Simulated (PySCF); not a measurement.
## Computed and published core binding energies of `ClCl`

What was measured (core binding energies): Cl 2p3/2 of Cl1/Cl2 207.64 eV [1]; Cl 1s of Cl1/Cl2 2830.20 eV [4]; Cl 1s of Cl1/Cl2 2830.20 eV [5]; Cl 1s of Cl1/Cl2 2830.20 eV [6]. Sources and the comparison follow the method.

Species: Cl2.
Numbering: `[Cl:1][Cl:2]`

Structure used (PBE0-D3(BJ)/def2-SVP), in Å, numbered top down from 1:
```
atom  x, y, z in Å
Cl1    1.013    0.000    0.000
Cl2   -1.013    0.000    0.000
```

The calculation used delta-SCF UKS SCAN, pcX-2 on the ionised atom, pcseg-1 elsewhere, spin-free X2C (PySCF 2.14.0). Each binding energy is the total energy of the core-ionised species, with the hole localised on one atom, minus that of the ground state; both are solved self-consistently, so orbital relaxation is included.

| atom | environment | level | this calculation (eV) | reference (eV) | difference (eV) | source |
| --- | --- | --- | --- | --- | --- | --- |
| Cl1/Cl2 | chlorine bonded to Cl | Cl 2p3/2 | 207.96 | 207.64 | +0.32 | [1] |
| Cl1/Cl2 | chlorine bonded to Cl | Cl 1s | 2830.64 | 2822.27 | +8.37 | [2] |
| Cl1/Cl2 | chlorine bonded to Cl | Cl 1s | 2830.64 | 2824.17 | +6.47 | [3] |
| Cl1/Cl2 | chlorine bonded to Cl | Cl 1s | 2830.64 | 2830.20 | +0.44 | [4] |
| Cl1/Cl2 | chlorine bonded to Cl | Cl 1s | 2830.64 | 2830.20 | +0.44 | [5] |
| Cl1/Cl2 | chlorine bonded to Cl | Cl 1s | 2830.64 | 2830.20 | +0.44 | [6] |
| Cl1/Cl2 | chlorine bonded to Cl | Cl 1s | 2830.64 | 2830.50 | +0.14 | [7] |

[1] measured, gas; Jolly, Perry, The calculation of atomic charges by an electronegativity equalization procedure, LBL-2565 (Inorg. Chem. 1974, 13, 2686) Note: scanned preprint of 1974; its energy scale lies about 0.1-0.2 eV below the 1984 compilation (compare Si(CH3)4 105.82 with 105.96).
[2] computed, CVS-FCI/ACVTZ, gas; Reference energies for non-relativistic core ionization potentials, arXiv:2604.05920 Note: vertical, non-relativistic; basis ACVTZ (aug-cc-pCVXZ family as the paper defines it).
[3] computed, CVS-FCI/ACVDZ, gas; Reference energies for non-relativistic core ionization potentials, arXiv:2604.05920 Note: vertical, non-relativistic; basis ACVDZ (aug-cc-pCVXZ family as the paper defines it).
[4] measured, gas; Cunha, Hait, Kang, Mao, Head-Gordon, J. Phys. Chem. Lett. 2022, 13, 3438 (arXiv:2111.08405)
[5] measured, gas; Reference energies for non-relativistic core ionization potentials, arXiv:2604.05920
[6] measured, gas; Zheng, Zhang, Jin, Southworth, Cheng, Phys. Chem. Chem. Phys. 2022, 24, 13587
[7] computed, SFX2C-1e-ΔCCSD(T)/cc-pCVTZ-unc* + high-level relativistic corrections, gas; Zheng, Zhang, Jin, Southworth, Cheng, Phys. Chem. Chem. Phys. 2022, 24, 13587

Q: How far is it from the measured entries?

A: Over the 2 different measured values (2 distinct lines) the mean signed difference is +0.38 eV, the mean unsigned one 0.38 eV and the largest 0.44 eV; the computed references in the table aren't counted. The calculation is vertical and has no vibrational structure, and measured positions depend on the energy calibration.

Atoms equivalent by their bonding share one computed value, that of the first of them. The 2p values add to the ΔSCF energy of one spin-free hole a correction within the shell (spin–orbit coupling, ligand field). 2p1/2 minus 2p3/2 (ligand field included): Cl 1.66 eV. Isolated species at its PBE0-D3(BJ)/def2-SVP geometry, gas phase.

Hardware: x86-64 server, one thread, no GPU, shared host. Cost: 2.0 s of wall time.
